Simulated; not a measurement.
KI (rock salt, Fm-3m), PBEsol in a plane-wave PAW code, all energies at zero smearing, with the estimated change up to a 700 eV cutoff added, with one set of potentials and settings (totals compare only within such a set). Cell of 2 atoms (1 K, 1 I): -8951.257 eV.

| element | reference phase | E (eV/atom) |
|---|---|---|
| K | Im-3m, 1 atoms in the cell | -1516.0300 |
| I | Cmce, 4 atoms in the cell | -7432.2899 |

Formation energy per atom, worked out: (-8951.257 − 1×(-1516.0300) − 1×(-7432.2899))/2 = -1.468 eV/atom (-142 kJ per mol of atoms), at 0 K, without zero-point energy or fitted corrections.

Measured, for comparison: ΔH_f (eV/atom) -1.70 [room temperature; 298 K; as given in Amanda Wang, Ryan Kingsbury, Matthew McDermott et al., Scientific Reports (2021), doi:10.1038/s41598-021-94550-5] against -1.47. The calculation is for a static lattice.

The PBEsol relaxation kept the symmetry of its start. The references are the lowest solids computed at this level, not always the standard phases. Spin–orbit coupling is left out wherever it is not named.

Potentials: the later of the program's two PAW sets.
